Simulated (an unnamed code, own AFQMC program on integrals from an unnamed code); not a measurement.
**Si2H3 (doublet): quantum Monte Carlo beside coupled cluster as a fragment species, def2-TZVP**

How near does AFQMC come to the top of the ladder for Si2H3 (doublet)?

Method: def2-TZVP, frozen cores; program: unnamed code, Gaussian basis, and an in-house AFQMC program on its integrals; all values are calculated.

Plan: PBE (unrestricted); CCSD(T) on UHF; r2SCAN (unrestricted); PBE0 (unrestricted); B3LYP (unrestricted); wB97M-V (unrestricted); B2PLYP (unrestricted); CCSDT(Q) on UHF; CCSD(T) on UHF; CCSD(T) on UHF; Phaseless AFQMC, CISD trial on UHF; CCSD(T) on ROHF; CCSDT(Q) on ROHF; Phaseless AFQMC, CISD trial on ROHF.

## (1) The system

The geometry is a PBE0/def2-SVP stationary point (not a proven minimum).

5 atoms, charge 0, spin multiplicity 2.

Atoms are counted from 1 here; the program's logs count them from 0.

Bond lengths: Si1–Si2 2.281 Å, Si1–H3 1.532 Å, Si2–H4 1.500 Å, Si2–H5 1.497 Å. Angles: Si2–Si1–H3 89.3°, Si1–Si2–H4 127.1°, Si1–Si2–H5 123.2°, H4–Si2–H5 107.6°.

## (2) PBE (unrestricted)

in.yaml

```yaml
crystal:
  periodic: [false, false, false]
  atoms:
    - {symbol: Si, position_ang: [0.095034, -1.326320, 0.107594]}
    - {symbol: Si, position_ang: [0.102983, 0.953939, 0.070355]}
    - {symbol: H, position_ang: [-0.398659, -1.328845, -1.343183]}
    - {symbol: H, position_ang: [0.251783, 1.837913, -1.131928]}
    - {symbol: H, position_ang: [0.354139, 1.793802, 1.284322]}
basis:
  gaussian: {orbitals: def2-TZVP}
magnetization: {spin_polarized: true, initial_magnetization: 1}
hamiltonian: {xc: {name: PBE}}
output: {orbitals: {seedname: orbitals}}
```

Run with:

```bash
dft run in.yaml --threads 1 --pin off --events-out ev --progress --plain --max-ram 5632MiB --backend cpu
```

The program printed:

```text
Functional definition: PBE
  name "PBE"
  cite "Perdew, Burke & Ernzerhof, Phys. Rev. Lett. 77, 3865 (1996) doi:10.1103/PhysRevLett.77.3865"
  parent pbe
  parameter kappa = 0.804
  parameter beta = 0.06672455060314922
  exchange = pbe_x(kappa = kappa, mu = beta*pi^2/3)
  correlation = pbe_c(beta = beta)
636 factors; their error is unknown
mean field evaluation 1: about -15792.3278 eV, gradient 1.1e1 eV
mean field evaluation 2: about -15792.9233 eV, gradient 8.1e0 eV
mean field evaluation 4: about -15793.4952 eV, gradient 4.6e-1 eV
mean field evaluation 8: about -15793.4969 eV, gradient 6.6e-2 eV
mean field evaluation 16: about -15793.4854 eV, gradient 1.7e-4 eV
mean field -15793.48535400 eV, -580.3998815507 hartree, gradient 2.7e-5 eV, S^2 0.768037; 3 other end points of the search recorded, 0 dependent functions left out
reference -15793.48539139 eV, -580.3998829247 hartree; 16, 15 occupied and 76, 77 virtual orbitals, 636 factors
Total energy: -15793.48539139 eV, -580.3998829247 hartree
```

Run time: 2.3 s. Hardware: 1 thread of AMD EPYC 7R13 (Zen 3), shared host; peak memory 1.5 GiB.

From the report: ⟨S²⟩ of the determinant 0.768 (pure doublet: 0.75).

## (3) CCSD(T) on UHF

in.yaml, as its differences from that of step 2:

```diff
@@ -11,3 +11,2 @@
 magnetization: {spin_polarized: true, initial_magnetization: 1}
-hamiltonian: {xc: {name: PBE}}
-output: {orbitals: {seedname: orbitals}}
+correlation: {method: ccsd_t, electrons: outside_noble_gas, hamiltonian_folder: ham}
```

Run with:

```bash
dft run in.yaml --threads 1 --pin off --events-out ev --progress --plain --max-ram 16896MiB --backend cuda --devices 0, --max-vram 18GiB
```

The program printed:

```text
Functional definition: HF
  name "HF"
  cite "Fock, Z. Phys. 61, 126 (1930) doi:10.1007/BF01340294"
  parent pbe
  exchange = exact_x
  correlation = 0
589 factors; integrals over basis functions are off by at most 8.8e-4 eV
mean field evaluation 1: about -15768.8861 eV, gradient 7.8e0 eV
mean field evaluation 2: about -15768.8927 eV, gradient 7.8e0 eV
mean field evaluation 4: about -15769.8496 eV, gradient 1.0e0 eV
mean field evaluation 8: about -15769.9480 eV, gradient 2.8e-1 eV
mean field evaluation 16: about -15769.9660 eV, gradient 3.4e-6 eV
mean field evaluation 32: about -15769.3864 eV, gradient 3.6e0 eV
mean field evaluation 64: about -15768.5359 eV, gradient 8.9e-4 eV
mean field evaluation 96: about -15766.6542 eV, gradient 2.7e-1 eV
mean field evaluation 128: about -15769.2818 eV, gradient 2.8e-2 eV
mean field -15769.96597661 eV, -579.5355603735 hartree, gradient 8.8e-6 eV, S^2 0.986192; 5 other end points of the search recorded, 0 dependent functions left out
determinant -15769.96597661 eV, -579.5355603735 hartree, with singles and doubles -15776.61285071 eV, -579.7798284914 hartree
determinant -15768.53587741 eV, -579.4830051974 hartree, with singles and doubles -15775.53958636 eV, -579.7403867540 hartree
determinant -15767.82020953 eV, -579.4567048877 hartree, with singles and doubles -15774.15540186 eV, -579.6895189119 hartree
determinant -15766.65997131 eV, -579.4140669197 hartree, with singles and doubles -15773.85602534 eV, -579.6785170277 hartree
10 core orbitals not correlated: weight in the atoms' cores, before any rotation towards them, 1.000 or more for the frozen orbitals, at most 0.000 for the correlated occupied ones
reference -15769.96597661 eV, -579.5355603735 hartree; 6, 5 occupied and 76, 77 virtual orbitals, 589 factors
second order -5.26171869 eV of doubles, -0.00000000 eV of singles
cycle   1  -6.55409116 eV  change   -3.4e-1 eV  update   2.2e-2
cycle   2  -6.56411245 eV  change   -1.0e-2 eV  update   6.1e-3
cycle   3  -6.56757421 eV  change   -3.5e-3 eV  update   3.2e-3
cycle   4  -6.57031947 eV  change   -2.7e-3 eV  update   2.1e-3
cycle   5  -6.57269734 eV  change   -2.4e-3 eV  update   1.5e-3
cycle   6  -6.57426761 eV  change   -1.6e-3 eV  update   8.7e-4
cycle   7  -6.57478639 eV  change   -5.2e-4 eV  update   5.2e-4
cycle   8  -6.57469684 eV  change    9.0e-5 eV  update   3.6e-4
cycle   9  -6.57444399 eV  change    2.5e-4 eV  update   2.2e-4
cycle  10  -6.57436348 eV  change    8.1e-5 eV  update   9.7e-5
cycle  11  -6.57433514 eV  change    2.8e-5 eV  update   3.5e-5
cycle  12  -6.57432625 eV  change    8.9e-6 eV  update   1.5e-5
cycle  13  -6.57431872 eV  change    7.5e-6 eV  update   7.4e-6
perturbative correction -0.27909071 eV, -0.0102563945 hartree
Total energy: -15776.81938604 eV, -579.7874185246 hartree
```

Wall time 7 s (1 × NVIDIA H100 80GB HBM3 with 1 thread of AMD EPYC 7R13 (Zen 3), shared host); peak host memory 1.5 GiB.

From the report: ⟨S²⟩ of the determinant 0.986 (pure doublet: 0.75); correlation -6.8534 eV; T1 0.051; largest double amplitude 0.06.

This run also writes the integrals to the folder ham.

## (4) r2SCAN (unrestricted)

in.yaml, as its differences from that of step 3:

```diff
@@ -11,2 +11,2 @@
 magnetization: {spin_polarized: true, initial_magnetization: 1}
-correlation: {method: ccsd_t, electrons: outside_noble_gas, hamiltonian_folder: ham}
+hamiltonian: {xc: {name: r2SCAN}}
```

Run with:

```bash
dft run in.yaml --threads 1 --pin off --events-out ev --progress --plain --max-ram 5632MiB --backend cpu
```

The program printed:

```text
Functional definition: r2SCAN
  name "r2SCAN"
  cite "Furness, Kaplan, Ning, Perdew & Sun, J. Phys. Chem. Lett. 11, 8208 (2020) doi:10.1021/acs.jpclett.0c02405"
  cite "Furness, Kaplan, Ning, Perdew & Sun, J. Phys. Chem. Lett. 11, 9248 (2020) doi:10.1021/acs.jpclett.0c03077"
  parent r2scan
  parameter k0 = 0.174
  parameter k1 = 0.065
  parameter a1 = 4.9479
  exchange = r2scan_x(k0 = k0, k1 = k1, a1 = a1)
  correlation = r2scan_c
636 factors; their error is unknown
mean field evaluation 1: about -15799.3111 eV, gradient 9.6e0 eV
mean field evaluation 2: about -15799.8310 eV, gradient 6.0e0 eV
mean field evaluation 4: about -15800.1249 eV, gradient 4.4e-1 eV
mean field evaluation 8: about -15800.1303 eV, gradient 9.2e-2 eV
mean field evaluation 16: about -15800.1191 eV, gradient 2.0e-3 eV
mean field -15800.11907286 eV, -580.6436662224 hartree, gradient 4.2e-5 eV, S^2 0.801232; 3 other end points of the search recorded, 0 dependent functions left out
reference -15800.11908681 eV, -580.6436667347 hartree; 16, 15 occupied and 76, 77 virtual orbitals, 636 factors
Total energy: -15800.11908681 eV, -580.6436667347 hartree
```

Wall time 5.5 s (1 thread of AMD EPYC 7R13 (Zen 3), shared host); peak memory 1.5 GiB.

From the report: ⟨S²⟩ of the determinant 0.801 (pure doublet: 0.75).

## (5) PBE0 (unrestricted)

in.yaml, as its differences from that of step 4:

```diff
@@ -11,2 +11,3 @@
 magnetization: {spin_polarized: true, initial_magnetization: 1}
-hamiltonian: {xc: {name: r2SCAN}}
+hamiltonian: {xc: {name: PBE0}}
+output: {orbitals: {seedname: orbitals}}
```

Same command.

The program printed:

```text
Functional definition: PBE0
  name "PBE0"
  cite "Adamo & Barone, J. Chem. Phys. 110, 6158 (1999) doi:10.1063/1.478522"
  cite "Perdew, Burke & Ernzerhof, Phys. Rev. Lett. 77, 3865 (1996) doi:10.1103/PhysRevLett.77.3865"
  parent pbe
  parameter a = 0.25
  parameter kappa = 0.804
  parameter beta = 0.06672455060314922
  exchange = (1 - a)*pbe_x(kappa = kappa, mu = beta*pi^2/3) + a*exact_x
  correlation = pbe_c(beta = beta)
668 factors; their error is unknown
mean field evaluation 1: about -15794.3564 eV, gradient 7.7e0 eV
mean field evaluation 2: about -15794.7524 eV, gradient 3.8e0 eV
mean field evaluation 4: about -15794.8725 eV, gradient 2.9e-1 eV
mean field evaluation 8: about -15794.8765 eV, gradient 7.7e-2 eV
mean field evaluation 16: about -15794.9429 eV, gradient 1.8e-3 eV
mean field -15794.94285685 eV, -580.4534437924 hartree, gradient 2.4e-5 eV, S^2 0.783529; 2 other end points of the search recorded, 0 dependent functions left out
reference -15794.94288508 eV, -580.4534448300 hartree; 16, 15 occupied and 76, 77 virtual orbitals, 668 factors
Total energy: -15794.94288508 eV, -580.4534448300 hartree
```

It took 2.5 s on 1 thread of AMD EPYC 7R13 (Zen 3), shared host; peak memory 1.5 GiB.

From the report: ⟨S²⟩ of the determinant 0.784 (pure doublet: 0.75).

## (6) B3LYP (unrestricted)

in.yaml, as its differences from that of step 5:

```diff
@@ -11,3 +11,2 @@
 magnetization: {spin_polarized: true, initial_magnetization: 1}
-hamiltonian: {xc: {name: PBE0}}
-output: {orbitals: {seedname: orbitals}}
+hamiltonian: {xc: {name: B3LYP}}
```

Launched as before.

The program printed:

```text
Functional definition: B3LYP
  name "B3LYP"
  cite "Stephens, Devlin, Chabalowski & Frisch, J. Phys. Chem. 98, 11623 (1994) doi:10.1021/j100096a001"
  cite "Becke, Phys. Rev. A 38, 3098 (1988) doi:10.1103/PhysRevA.38.3098"
  cite "Lee, Yang & Parr, Phys. Rev. B 37, 785 (1988) doi:10.1103/PhysRevB.37.785"
  cite "Vosko, Wilk & Nusair, Can. J. Phys. 58, 1200 (1980) doi:10.1139/p80-159"
  parameter a0 = 0.2
  parameter ax = 0.72
  parameter ac = 0.81
  exchange = (1 - a0 - ax)*slater_x + ax*b88_x + a0*exact_x
  correlation = (1 - ac)*vwn_rpa_c + ac*lyp_c
654 factors; their error is unknown
mean field evaluation 1: about -15802.1564 eV, gradient 9.0e0 eV
mean field evaluation 2: about -15802.6605 eV, gradient 4.9e0 eV
mean field evaluation 4: about -15802.8466 eV, gradient 2.5e-1 eV
mean field evaluation 8: about -15802.8979 eV, gradient 9.4e-2 eV
mean field evaluation 16: about -15802.8984 eV, gradient 1.0e-3 eV
mean field -15802.89835286 eV, -580.7458028785 hartree, gradient 3.9e-5 eV, S^2 0.768243; 2 other end points of the search recorded, 0 dependent functions left out
reference -15802.89858122 eV, -580.7458112705 hartree; 16, 15 occupied and 76, 77 virtual orbitals, 654 factors
Total energy: -15802.89858122 eV, -580.7458112705 hartree
```

Wall time 2.5 s (1 thread of AMD EPYC 7R13 (Zen 3), shared host); peak memory 1.5 GiB.

From the report: ⟨S²⟩ of the determinant 0.768 (pure doublet: 0.75).

## (7) wB97M-V (unrestricted)

in.yaml, as its differences from that of step 6:

```diff
@@ -11,2 +11,3 @@
 magnetization: {spin_polarized: true, initial_magnetization: 1}
-hamiltonian: {xc: {name: B3LYP}}
+hamiltonian: {xc: {name: wB97M-V}}
+output: {orbitals: {seedname: orbitals}}
```

Launched as before.

The program printed:

```text
Functional definition: wB97M-V
  name "wB97M-V"
  cite "Mardirossian & Head-Gordon, J. Chem. Phys. 144, 214110 (2016) doi:10.1063/1.4952647"
  cite "Becke, J. Chem. Phys. 107, 8554 (1997) doi:10.1063/1.475007"
  cite "Vydrov & Van Voorhis, J. Chem. Phys. 133, 244103 (2010) doi:10.1063/1.3521275"
  # Of w^i u^j: cxij and so on, Table III.
  parameter omega = 0.3/bohr
  parameter cx = 0.15
  parameter cx01 = 1.007
  parameter cx10 = 0.259
  parameter css00 = 0.443
  parameter css04 = -1.437
  parameter css10 = -4.535
  parameter css20 = -3.390
  parameter css43 = 4.278
  parameter cos00 = 1.000
  parameter cos10 = 1.358
  parameter cos20 = 2.924
  parameter cos21 = -8.812
  parameter cos60 = -1.390
  parameter cos61 = 9.142
  parameter b = 6.0
  parameter c = 0.01
  gx(w, u) = 1 - cx + cx01*u + cx10*w
  gss(w, u) = css00 + css04*u^4 + css10*w + css20*w^2 + css43*w^4*u^3
  gos(w, u) = cos00 + cos10*w + (cos20 + cos21*u)*w^2 + (cos60 + cos61*u)*w^6
  exchange = spin_sum(e_x_unif_sr(omega)*gx(b97_w, b97_u_x)) + cx*exact_x_sr(omega) + exact_x_lr(omega)
  correlation = spin_sum(e_c_pw_mod_same_spin*gss(b97_w, b97_u_same))
      + integral(e_c_pw_mod_opposite_spin*gos(b97_w_opposite, b97_u_opposite)) + vv10(b, c)
636 factors; their error is unknown
167 factors; integrals over basis functions are off by at most 1.3e-5 eV
mean field evaluation 1: about -15799.7980 eV, gradient 5.7e0 eV
mean field evaluation 2: about -15800.0824 eV, gradient 1.5e0 eV
mean field evaluation 4: about -15800.1227 eV, gradient 3.0e-1 eV
mean field evaluation 8: about -15800.1345 eV, gradient 4.5e-2 eV
mean field evaluation 16: about -15800.1694 eV, gradient 1.7e-3 eV
mean field -15800.16935130 eV, -580.6455139209 hartree, gradient 1.8e-5 eV, S^2 0.759084; 2 other end points of the search recorded, 0 dependent functions left out
reference -15800.16939399 eV, -580.6455154897 hartree; 16, 15 occupied and 76, 77 virtual orbitals, 636 factors
Total energy: -15800.16939399 eV, -580.6455154897 hartree
```

It took 9 s on 1 thread of AMD EPYC 7R13 (Zen 3), shared host; peak memory 1.5 GiB.

From the report: ⟨S²⟩ of the determinant 0.759 (pure doublet: 0.75).

## (8) B2PLYP (unrestricted)

in.yaml, as its differences from that of step 7:

```diff
@@ -11,3 +11,3 @@
 magnetization: {spin_polarized: true, initial_magnetization: 1}
-hamiltonian: {xc: {name: wB97M-V}}
-output: {orbitals: {seedname: orbitals}}
+hamiltonian: {xc: {name: B2PLYP}}
+correlation: {electrons: outside_noble_gas}
```

Same command.

The program printed:

```text
Functional definition: B2PLYP
  name "B2PLYP"
  cite "Grimme, J. Chem. Phys. 124, 034108 (2006) doi:10.1063/1.2148954"
  cite "Becke, Phys. Rev. A 38, 3098 (1988) doi:10.1103/PhysRevA.38.3098"
  cite "Lee, Yang & Parr, Phys. Rev. B 37, 785 (1988) doi:10.1103/PhysRevB.37.785"
  parameter a = 0.53
  parameter c = 0.27
  exchange = (1 - a)*b88_x + a*exact_x
  correlation = (1 - c)*lyp_c + c*(mp2_os + mp2_ss)
589 factors; integrals over basis functions are off by at most 8.8e-4 eV
mean field evaluation 1: about -15792.4503 eV, gradient 6.2e0 eV
mean field evaluation 2: about -15792.4989 eV, gradient 6.1e0 eV
mean field evaluation 4: about -15792.8938 eV, gradient 7.9e-1 eV
mean field evaluation 8: about -15792.9165 eV, gradient 1.3e-1 eV
mean field evaluation 16: about -15792.9184 eV, gradient 6.7e-3 eV
mean field evaluation 32: about -15792.9184 eV, gradient 5.5e-6 eV
mean field -15792.91839954 eV, -580.3790463586 hartree, gradient 5.5e-6 eV, S^2 0.800852; 2 other end points of the search recorded, 0 dependent functions left out
10 core orbitals not correlated: weight in the atoms' cores, before any rotation towards them, 1.000 or more for the frozen orbitals, at most 0.000 for the correlated occupied ones
reference -15792.91854378 eV, -580.3790516591 hartree; 6, 5 occupied and 76, 77 virtual orbitals, 589 factors
second order -6.96759613 eV of doubles, -0.00000000 eV of singles
Total energy: -15794.79979473 eV, -580.4481863566 hartree
```

Run time: 3.9 s. Hardware: 1 thread of AMD EPYC 7R13 (Zen 3), shared host; peak memory 1.5 GiB.

From the report: ⟨S²⟩ of the determinant 0.801 (pure doublet: 0.75).

## (9) CCSDT(Q) on UHF

in.yaml, as its differences from that of step 8:

```diff
@@ -11,3 +11,2 @@
 magnetization: {spin_polarized: true, initial_magnetization: 1}
-hamiltonian: {xc: {name: B2PLYP}}
-correlation: {electrons: outside_noble_gas}
+correlation: {method: ccsdt_q, electrons: outside_noble_gas}
```

Run with:

```bash
dft run in.yaml --threads 1 --pin off --events-out ev --progress --plain --max-ram 16896MiB --backend cuda --devices 0, --max-vram 18GiB
```

The program printed:

```text
Functional definition: HF
  name "HF"
  cite "Fock, Z. Phys. 61, 126 (1930) doi:10.1007/BF01340294"
  parent pbe
  exchange = exact_x
  correlation = 0
1221 factors; integrals over basis functions are off by at most 2.3e-7 eV
mean field evaluation 1: about -15768.8865 eV, gradient 7.8e0 eV
mean field evaluation 2: about -15768.8930 eV, gradient 7.8e0 eV
mean field evaluation 4: about -15769.8494 eV, gradient 1.0e0 eV
mean field evaluation 8: about -15769.9480 eV, gradient 2.8e-1 eV
mean field evaluation 16: about -15769.9660 eV, gradient 2.9e-6 eV
mean field evaluation 32: about -15768.5552 eV, gradient 5.7e0 eV
mean field evaluation 64: about -15768.5359 eV, gradient 1.0e-3 eV
mean field evaluation 96: about -15766.6607 eV, gradient 1.9e-1 eV
mean field evaluation 128: about -15768.5262 eV, gradient 3.3e-1 eV
mean field -15769.96599072 eV, -579.5355608922 hartree, gradient 4.7e-6 eV, S^2 0.986193; 5 other end points of the search recorded, 0 dependent functions left out
determinant -15769.96599072 eV, -579.5355608922 hartree, with singles and doubles -15776.61287929 eV, -579.7798295416 hartree
determinant -15768.53588686 eV, -579.4830055446 hartree, with singles and doubles -15775.53962072 eV, -579.7403880167 hartree
determinant -15767.82023077 eV, -579.4567056684 hartree, with singles and doubles -15774.15542622 eV, -579.6895198071 hartree
determinant -15766.65999262 eV, -579.4140677027 hartree, with singles and doubles -15773.85605920 eV, -579.6785182720 hartree
10 core orbitals not correlated: weight in the atoms' cores, before any rotation towards them, 1.000 or more for the frozen orbitals, at most 0.000 for the correlated occupied ones
reference -15769.96599072 eV, -579.5355608922 hartree; 6, 5 occupied and 76, 77 virtual orbitals, 1221 factors
second order -5.26175126 eV of doubles, -0.00000000 eV of singles
cycle   1  -6.08962008 eV  change   -8.3e-1 eV  update   1.0e-1
cycle   2  -6.69157557 eV  change   -6.0e-1 eV  update   5.4e-2
cycle   3  -6.85183148 eV  change   -1.6e-1 eV  update   3.6e-2
cycle   4  -6.85738915 eV  change   -5.6e-3 eV  update   2.3e-2
cycle   5  -6.89057326 eV  change   -3.3e-2 eV  update   1.3e-2
cycle   6  -6.90616384 eV  change   -1.6e-2 eV  update   8.1e-3
cycle   7  -6.90390668 eV  change    2.3e-3 eV  update   4.0e-3
cycle   8  -6.91018834 eV  change   -6.3e-3 eV  update   2.8e-3
cycle   9  -6.91119952 eV  change   -1.0e-3 eV  update   1.6e-3
cycle  10  -6.90884323 eV  change    2.4e-3 eV  update   8.6e-4
cycle  11  -6.90983637 eV  change   -9.9e-4 eV  update   4.6e-4
cycle  12  -6.91025690 eV  change   -4.2e-4 eV  update   2.5e-4
cycle  13  -6.91062380 eV  change   -3.7e-4 eV  update   1.6e-4
cycle  14  -6.91067468 eV  change   -5.1e-5 eV  update   1.1e-4
cycle  15  -6.91052133 eV  change    1.5e-4 eV  update   8.2e-5
cycle  16  -6.91048225 eV  change    3.9e-5 eV  update   6.1e-5
cycle  17  -6.91053128 eV  change   -4.9e-5 eV  update   4.5e-5
cycle  18  -6.91056205 eV  change   -3.1e-5 eV  update   3.4e-5
cycle  19  -6.91060350 eV  change   -4.1e-5 eV  update   2.4e-5
cycle  20  -6.91059317 eV  change    1.0e-5 eV  update   1.5e-5
cycle  21  -6.91057062 eV  change    2.3e-5 eV  update   7.7e-6
cycle  22  -6.91056287 eV  change    7.8e-6 eV  update   4.2e-6
cycle  23  -6.91056321 eV  change   -3.4e-7 eV  update   2.2e-6
cycle  24  -6.91056519 eV  change   -2.0e-6 eV  update   1.4e-6
cycle  25  -6.91056708 eV  change   -1.9e-6 eV  update   8.5e-7
cycle  26  -6.91056741 eV  change   -3.3e-7 eV  update   5.2e-7
perturbative correction -0.01815100 eV, -0.0006670368 hartree
Total energy: -15776.89470912 eV, -579.7901865969 hartree
```

It took 24 s on 1 × NVIDIA H100 80GB HBM3 with 1 thread of AMD EPYC 7R13 (Zen 3), shared host; peak host memory 1.5 GiB.

From the report: ⟨S²⟩ of the determinant 0.986 (pure doublet: 0.75); correlation -6.9287 eV; T1 0.056; largest double amplitude 0.08.

(Continued in part 2 of 2.)
